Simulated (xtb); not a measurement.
xtb input (GFN2-xTB):

```bash
xtb mol.xyz --gfn 2 --sp --chrg 0 --uhf 0
```
mol.xyz:
```
5

C     -0.00000000     0.00000000    -0.00000000
Cl     1.03270813     1.04102812     1.00808710
Cl    -1.00558480    -1.02967179     1.04644180
Cl    -1.04891159     1.01361708    -1.01923016
Cl     1.02178826    -1.02497341    -1.03529874
```

Output:

```
           -------------------------------------------------
          |                Calculation Setup                |
           -------------------------------------------------

           -------------------------------------------------
          |                 G F N 2 - x T B                 |
           -------------------------------------------------

        Reference                      10.1021/acs.jctc.8b01176
      * Hamiltonian:
        H0-scaling (s, p, d)           1.850000    2.230000    2.230000
        zeta-weighting                 0.500000
      * Dispersion:
        s8                             2.700000
        a1                             0.520000
        a2                             5.000000
        s9                             5.000000
      * Repulsion:
        kExp                           1.500000    1.000000
        rExp                           1.000000
      * Coulomb:
        alpha                          2.000000
        third order                    shell-resolved
        anisotropic                    true
        a3                             3.000000
        a5                             4.000000
        cn-shift                       1.200000
        cn-exp                         4.000000
        max-rad                        5.000000

          ...................................................
          :                      SETUP                      :
          :.................................................:
          :  # basis functions                  44          :
          :  # atomic orbitals                  40          :
          :  # shells                           14          :
          :  # electrons                        32          :
          :  max. iterations                   250          :
          :  Hamiltonian                  GFN2-xTB          :
          :  restarted?                      false          :
          :  GBSA solvation                  false          :
          :  PC potential                    false          :
          :  electronic temp.          300.0000000     K    :
          :  accuracy                    1.0000000          :
          :  -> integral cutoff          0.2500000E+02      :
          :  -> integral neglect         0.1000000E-07      :
          :  -> SCF convergence          0.1000000E-05 Eh   :
          :  -> wf. convergence          0.1000000E-03 e    :
          :  Broyden damping             0.4000000          :
          :  net charge                          0          :
          :  unpaired electrons                  0          :
          ...................................................

 iter      E             dE          RMSdq      gap      omega  full diag
   1    -20.2312461 -0.202312E+02  0.546E+00    5.62       0.0  T
   2    -20.2917086 -0.604625E-01  0.508E+00    4.75       1.0  T
   3    -20.3368129 -0.451042E-01  0.246E+00    5.02       1.0  T
   4    -20.3367884  0.244267E-04  0.246E-01    4.99       1.0  T
   5    -20.3369565 -0.168097E-03  0.101E-01    5.00       1.0  T
   6    -20.3369722 -0.156244E-04  0.200E-02    5.00       2.2  T
   7    -20.3369725 -0.332975E-06  0.471E-03    5.00       9.5  T
   8    -20.3369726 -0.753244E-07  0.368E-04    5.00     121.5  T
   9    -20.3369726 -0.560370E-09  0.487E-06    5.00    9189.9  T

   *** convergence criteria satisfied after 9 iterations ***

         #    Occupation            Energy/Eh            Energy/eV
      -------------------------------------------------------------
         1        2.0000           -1.1057234             -30.0883
       ...           ...                  ...                  ...
        10        2.0000           -0.4856440             -13.2150
        11        2.0000           -0.4697518             -12.7826
        12        2.0000           -0.4697518             -12.7826
        13        2.0000           -0.4697518             -12.7826
        14        2.0000           -0.4631901             -12.6040
        15        2.0000           -0.4631901             -12.6040
        16        2.0000           -0.4631901             -12.6040 (HOMO)
        17                         -0.2793186              -7.6006 (LUMO)
        18                         -0.2056175              -5.5951
        19                         -0.2056175              -5.5951
        20                         -0.2056175              -5.5951
        21                         -0.0360346              -0.9806
       ...                                ...                  ...
        40                          0.1187940               3.2325
      -------------------------------------------------------------
                  HL-Gap            0.1838715 Eh            5.0034 eV
             Fermi-level           -0.3712544 Eh          -10.1023 eV

 SCC (total)                   0 d,  0 h,  0 min,  0.006 sec
 SCC setup                      ...        0 min,  0.000 sec (  1.072%)
 Dispersion                     ...        0 min,  0.000 sec (  0.425%)
 classical contributions        ...        0 min,  0.000 sec (  0.242%)
 integral evaluation            ...        0 min,  0.001 sec ( 20.523%)
 iterations                     ...        0 min,  0.003 sec ( 42.238%)
 molecular gradient             ...        0 min,  0.002 sec ( 33.933%)
 printout                       ...        0 min,  0.000 sec (  1.429%)

         :::::::::::::::::::::::::::::::::::::::::::::::::::::
         ::                     SUMMARY                     ::
         :::::::::::::::::::::::::::::::::::::::::::::::::::::
         :: total energy             -20.321674461952 Eh    ::
         :: gradient norm              0.010157906882 Eh/a0 ::
         :: HOMO-LUMO gap              5.003398024228 eV    ::
         ::.................................................::
         :: SCC energy               -20.336971345557 Eh    ::
         :: -> isotropic ES            0.013307507846 Eh    ::
         :: -> anisotropic ES          0.002293258427 Eh    ::
         :: -> anisotropic XC          0.002253829802 Eh    ::
         :: -> dispersion             -0.005903522269 Eh    ::
         :: repulsion energy           0.015296883605 Eh    ::
         :: add. restraining           0.000000000000 Eh    ::
         :: total charge               0.000000000000 e     ::
         :::::::::::::::::::::::::::::::::::::::::::::::::::::

           -------------------------------------------------
          |                Property Printout                |
           -------------------------------------------------

    * Orbital Energies and Occupations

         #    Occupation            Energy/Eh            Energy/eV
      -------------------------------------------------------------
         1        2.0000           -1.1057234             -30.0883
       ...           ...                  ...                  ...
         4        2.0000           -1.0994055             -29.9163
         5        2.0000           -0.6648310             -18.0910
         6        2.0000           -0.5872489             -15.9799
         7        2.0000           -0.5872489             -15.9799
         8        2.0000           -0.5872489             -15.9799
         9        2.0000           -0.4856440             -13.2150
        10        2.0000           -0.4856440             -13.2150
        11        2.0000           -0.4697518             -12.7826
        12        2.0000           -0.4697518             -12.7826
        13        2.0000           -0.4697518             -12.7826
        14        2.0000           -0.4631901             -12.6040
        15        2.0000           -0.4631901             -12.6040
        16        2.0000           -0.4631901             -12.6040 (HOMO)
Note: The following floating-point exceptions are signalling: IEEE_UNDERFLOW_FLAG IEEE_DENORMAL
normal termination of xtb
        17                         -0.2793186              -7.6006 (LUMO)
        18                         -0.2056175              -5.5951
        19                         -0.2056175              -5.5951
        20                         -0.2056175              -5.5951
        21                         -0.0360346              -0.9806
        22                         -0.0360346              -0.9806
        23                         -0.0333418              -0.9073
        24                         -0.0333418              -0.9073
        25                         -0.0333418              -0.9073
        26                         -0.0328766              -0.8946
        27                         -0.0328766              -0.8946
       ...                                ...                  ...
        40                          0.1187940               3.2325
      -------------------------------------------------------------
                  HL-Gap            0.1838715 Eh            5.0034 eV
             Fermi-level           -0.3712544 Eh          -10.1023 eV

     #   Z          covCN         q      C6AA      α(0)
     1   6 C        3.551     0.267    17.332     6.084
     2  17 Cl       1.308    -0.067   101.261    15.395
     3  17 Cl       1.308    -0.067   101.261    15.395
     4  17 Cl       1.308    -0.067   101.261    15.395
     5  17 Cl       1.308    -0.067   101.261    15.395

 Mol. C6AA /au·bohr⁶  :       1972.042479
 Mol. C8AA /au·bohr⁸  :      79721.832695
 Mol. α(0) /au        :         67.665828

Wiberg/Mayer (AO) data.
largest (>0.10) Wiberg bond orders for each atom

 ---------------------------------------------------------------------------
     #   Z sym  total        # sym  WBO       # sym  WBO       # sym  WBO
 ---------------------------------------------------------------------------
     1   6 C    3.932 --     5 Cl   0.983     3 Cl   0.983     4 Cl   0.983
                             2 Cl   0.983
     2  17 Cl   1.117 --     1 C    0.983
     3  17 Cl   1.117 --     1 C    0.983
     4  17 Cl   1.117 --     1 C    0.983
     5  17 Cl   1.117 --     1 C    0.983
 ---------------------------------------------------------------------------

Topologies differ in total number of bonds
Writing topology from bond orders to xtbtopo.mol

molecular dipole:
                 x           y           z       tot (Debye)
 q only:        0.000      -0.000      -0.000
   full:       -0.000       0.000       0.000       0.000
molecular quadrupole (traceless):
                xx          xy          yy          xz          yz          zz
 q only:       -0.000      -0.000       0.000      -0.000       0.000      -0.000
  q+dip:        0.000       0.000      -0.000       0.000      -0.000       0.000
   full:        0.000       0.000      -0.000       0.000      -0.000       0.000

           -------------------------------------------------
          | TOTAL ENERGY              -20.321674461952 Eh   |
          | GRADIENT NORM               0.010157906882 Eh/α |
          | HOMO-LUMO GAP               5.003398024228 eV   |
           -------------------------------------------------

------------------------------------------------------------------------
------------------------------------------------------------------------
 total:
 SCF:
```
